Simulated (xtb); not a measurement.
xtb input (GFN1-xTB):

```bash
xtb mol.xyz --gfn 1 --sp --chrg -1 --uhf 1
```
mol.xyz:
```
3

O      1.13995611    -0.25449883     0.02054648
O      0.00546174     0.47936869     0.02574851
O     -1.14541786    -0.22486987    -0.04629499
```

Output:

```
-----------------------------------------------------------
     |                   =====================                   |
     |                           x T B                           |
     |                   =====================                   |
     |                         S. Grimme                         |
     |          Mulliken Center for Theoretical Chemistry        |
     |                    University of Bonn                     |
      -----------------------------------------------------------

   xtb is free software: you can redistribute it and/or modify it under
   the terms of the GNU Lesser General Public License as published by
   the Free Software Foundation, either version 3 of the License, or
   (at your option) any later version.

   xtb is distributed in the hope that it will be useful,
   but WITHOUT ANY WARRANTY; without even the implied warranty of
   MERCHANTABILITY or FITNESS FOR A PARTICULAR PURPOSE.  See the
   GNU Lesser General Public License for more details.

   Cite this work as:
   * C. Bannwarth, E. Caldeweyher, S. Ehlert, A. Hansen, P. Pracht,
     J. Seibert, S. Spicher, S. Grimme, WIREs Comput. Mol. Sci., 2020, 11,
     e01493. DOI: 10.1002/wcms.1493

   for GFN2-xTB:
   * C. Bannwarth, S. Ehlert and S. Grimme., J. Chem. Theory Comput., 2019,
     15, 1652-1671. DOI: 10.1021/acs.jctc.8b01176
   for GFN1-xTB:
   * S. Grimme, C. Bannwarth, P. Shushkov, J. Chem. Theory Comput., 2017,
     13, 1989-2009. DOI: 10.1021/acs.jctc.7b00118
   for GFN0-xTB:
   * P. Pracht, E. Caldeweyher, S. Ehlert, S. Grimme, ChemRxiv, 2019, preprint.
     DOI: 10.26434/chemrxiv.8326202.v1
   for GFN-FF:
   * S. Spicher and S. Grimme, Angew. Chem. Int. Ed., 2020, 59, 15665-15673.
     DOI: 10.1002/anie.202004239

   for ALPB and GBSA implicit solvation:
   * S. Ehlert, M. Stahn, S. Spicher, S. Grimme, J. Chem. Theory Comput.,
     2021, 17, 4250-4261. DOI: 10.1021/acs.jctc.1c00471

   for ddCOSMO and CPCM-X implicit solvation:
   * M. Stahn, S. Ehlert, S. Grimme, J. Phys. Chem. A,
     2023, XX, XXXX-XXXX. DOI: 10.1021/acs.jpca.3c04382

   for DFT-D4:
   * E. Caldeweyher, C. Bannwarth and S. Grimme, J. Chem. Phys., 2017,
     147, 034112. DOI: 10.1063/1.4993215
   * E. Caldeweyher, S. Ehlert, A. Hansen, H. Neugebauer, S. Spicher,
     C. Bannwarth and S. Grimme, J. Chem. Phys., 2019, 150, 154122.
     DOI: 10.1063/1.5090222
   * E. Caldeweyher, J.-M. Mewes, S. Ehlert and S. Grimme, Phys. Chem. Chem. Phys.
     2020, 22, 8499-8512. DOI: 10.1039/D0CP00502A

   for sTDA-xTB:
   * S. Grimme and C. Bannwarth, J. Chem. Phys., 2016, 145, 054103.
     DOI: 10.1063/1.4959605

   in the mass-spec context:
   * V. Asgeirsson, C. Bauer and S. Grimme, Chem. Sci., 2017, 8, 4879.
     DOI: 10.1039/c7sc00601b
   * J. Koopman and S. Grimme, ACS Omega 2019, 4, 12, 15120-15133.
     DOI: 10.1021/acsomega.9b02011

   for metadynamics refer to:
   * S. Grimme, J. Chem. Theory Comput., 2019, 155, 2847-2862
     DOI: 10.1021/acs.jctc.9b00143

   for SPH calculations refer to:
   * S. Spicher and S. Grimme, J. Chem. Theory Comput., 2021, 17, 1701-1714
     DOI: 10.1021/acs.jctc.0c01306

   for ONIOM refer to:
   * C. Plett, A. Katbashev, S. Ehlert, S. Grimme, M. Bursch,
     Phys. Chem. Chem. Phys., 2023, 25, 17860-17868. DOI: 10.1039/D3CP02178E

   for DIPRO refer to:
   * J. Kohn, N. Gildemeister, S. Grimme, D. Fazzi, A. Hansen,
     J. Chem. Phys., 2023, just accepted.

   for PTB refer to:
   * S. Grimme, M. Mueller, A. Hansen, J. Chem. Phys., 2023, 158, 124111.
     DOI: 10.1063/5.0137838

   with help from (in alphabetical order)
   P. Atkinson, C. Bannwarth, F. Bohle, G. Brandenburg, E. Caldeweyher
   M. Checinski, S. Dohm, S. Ehlert, S. Ehrlich, I. Gerasimov, C. Hölzer
   A. Katbashev, J. Kohn, J. Koopman, C. Lavigne, S. Lehtola, F. März, M. Müller,
   F. Musil, H. Neugebauer, J. Pisarek, C. Plett, P. Pracht, F. Pultar,
   J. Seibert, P. Shushkov, S. Spicher, M. Stahn, M. Steiner, T. Strunk,
   J. Stückrath, T. Rose, and J. Unsleber

   ID    Z sym.   atoms
    1    8 O      1-3

           -------------------------------------------------
          |                Calculation Setup                |
           -------------------------------------------------

           -------------------------------------------------
          |                 G F N 1 - x T B                 |
           -------------------------------------------------

        Reference                      10.1021/acs.jctc.7b00118
      * Hamiltonian:
        H0-scaling (s, p, d)           1.850000    2.250000    2.000000
        zeta-weighting                 0.000000
      * Dispersion:
        s8                             2.400000
        a1                             0.630000
        a2                             5.000000
        s9                             0.000000
      * Repulsion:
        kExp                           1.500000
        rExp                           1.000000
      * Coulomb:
        alpha                          2.000000
        third order                    atomic
        anisotropic                    false
      * Halogen bond correction:
        rad-scale                      1.300000
        damping                        0.440000

          ...................................................
          :                      SETUP                      :
          :.................................................:
          :  # basis functions                  12          :
          :  # atomic orbitals                  12          :
          :  # shells                            6          :
          :  # electrons                        19          :
          :  # halogen bonds                     0          :
          :  max. iterations                   250          :
          :  Hamiltonian                  GFN1-xTB          :
          :  restarted?                      false          :
          :  GBSA solvation                  false          :
          :  PC potential                    false          :
          :  electronic temp.          300.0000000     K    :
          :  accuracy                    1.0000000          :
          :  -> integral cutoff          0.2500000E+02      :
          :  -> integral neglect         0.1000000E-07      :
          :  -> SCF convergence          0.1000000E-05 Eh   :
          :  -> wf. convergence          0.2000000E-04 e    :
          :  Broyden damping             0.4000000          :
          :  net charge                         -1          :
          :  unpaired electrons                  1          :
          ...................................................

 iter      E             dE          RMSdq      gap      omega  full diag
   1    -14.0523195 -0.140523E+02  0.519E+00    9.52       0.0  T
   2    -14.0637147 -0.113952E-01  0.281E+00    9.47       1.0  T
   3    -14.0638510 -0.136253E-03  0.114E+00    9.48       1.0  T
   4    -14.0640025 -0.151525E-03  0.721E-03    9.48       8.0  T
   5    -14.0640026 -0.150456E-06  0.650E-05    9.48     888.1  T
   6    -14.0640026 -0.166995E-10  0.211E-05    9.48    2733.0  T

   *** convergence criteria satisfied after 6 iterations ***

         #    Occupation            Energy/Eh            Energy/eV
      -------------------------------------------------------------
         1        2.0000           -0.6144061             -16.7188
       ...           ...                  ...                  ...
         4        2.0000           -0.3940322             -10.7222
         5        2.0000           -0.3699963             -10.0681
         6        2.0000           -0.3634268              -9.8893
         7        2.0000           -0.2336388              -6.3576
         8        2.0000           -0.2180609              -5.9337
         9        2.0000           -0.2036476              -5.5415
        10        1.0000           -0.1386760              -3.7736 (HOMO)
        11                          0.2095728               5.7028 (LUMO)
        12                          0.3076335               8.3711
      -------------------------------------------------------------
                  HL-Gap            0.3482488 Eh            9.4763 eV
             Fermi-level           -0.0678567 Eh           -1.8465 eV

 SCC (total)                   0 d,  0 h,  0 min,  0.003 sec
 SCC setup                      ...        0 min,  0.000 sec (  5.829%)
 Dispersion                     ...        0 min,  0.000 sec (  1.833%)
 classical contributions        ...        0 min,  0.000 sec (  0.889%)
 integral evaluation            ...        0 min,  0.001 sec ( 20.229%)
 iterations                     ...        0 min,  0.001 sec ( 45.795%)
 molecular gradient             ...        0 min,  0.000 sec ( 18.744%)
 printout                       ...        0 min,  0.000 sec (  5.990%)

         :::::::::::::::::::::::::::::::::::::::::::::::::::::
         ::                     SUMMARY                     ::
         :::::::::::::::::::::::::::::::::::::::::::::::::::::
         :: total energy             -14.058393590625 Eh    ::
         :: gradient norm              0.009379301679 Eh/a0 ::
         :: HOMO-LUMO gap              9.476332438016 eV    ::
         ::.................................................::
         :: SCC energy               -14.064002648612 Eh    ::
         :: -> electrostatic           0.210551291118 Eh    ::
         :: repulsion energy           0.005885666290 Eh    ::
         :: dispersion energy         -0.000276608303 Eh    ::
         :: halogen bond corr.         0.000000000000 Eh    ::
         :: add. restraining           0.000000000000 Eh    ::
         :: total charge              -1.000000000000 e     ::
         :::::::::::::::::::::::::::::::::::::::::::::::::::::

           -------------------------------------------------
          |                Property Printout                |
           -------------------------------------------------

    * Orbital Energies and Occupations

         #    Occupation            Energy/Eh            Energy/eV
      -------------------------------------------------------------
         1        2.0000           -0.6144061             -16.7188
         2        2.0000           -0.5472738             -14.8921
         3        2.0000           -0.4570897             -12.4380
         4        2.0000           -0.3940322             -10.7222
         5        2.0000           -0.3699963             -10.0681
         6        2.0000           -0.3634268              -9.8893
         7        2.0000           -0.2336388              -6.3576
         8        2.0000           -0.2180609              -5.9337
         9        2.0000           -0.2036476              -5.5415
        10        1.0000           -0.1386760              -3.7736 (HOMO)
        11                          0.2095728               5.7028 (LUMO)
        12                          0.3076335               8.3711
      -------------------------------------------------------------
                  HL-Gap            0.3482488 Eh            9.4763 eV
             Fermi-level           -0.0678567 Eh           -1.8465 eV

  Mulliken/CM5 charges         n(s)   n(p)   n(d)
     1O    -0.51424 -0.51424   1.814  4.700  0.000
     2O     0.02848  0.02848   1.712  4.260  0.000
     3O    -0.51424 -0.51424   1.814  4.700  0.000

Wiberg/Mayer (AO) data.
largest (>0.10) Wiberg bond orders for each atom

 ---------------------------------------------------------------------------
     #   Z sym  total        # sym  WBO       # sym  WBO       # sym  WBO
 ---------------------------------------------------------------------------
     1   8 O    1.506 --     2 O    1.195     3 O    0.311
     2   8 O    2.391 --     1 O    1.195     3 O    1.195
     3   8 O    1.506 --     2 O    1.195     1 O    0.311
 ---------------------------------------------------------------------------
Note: The following floating-point exceptions are signalling: IEEE_DENORMAL
normal termination of xtb

Topologies differ in total number of bonds
Writing topology from bond orders to xtbtopo.mol

 dipole moment from electron density (au)
     X       Y       Z
   0.0063   0.5572   0.0299  total (Debye):    1.418

           -------------------------------------------------
          | TOTAL ENERGY              -14.058393590625 Eh   |
          | GRADIENT NORM               0.009379301679 Eh/α |
          | HOMO-LUMO GAP               9.476332438016 eV   |
           -------------------------------------------------

------------------------------------------------------------------------
------------------------------------------------------------------------
 total:
 SCF:
```
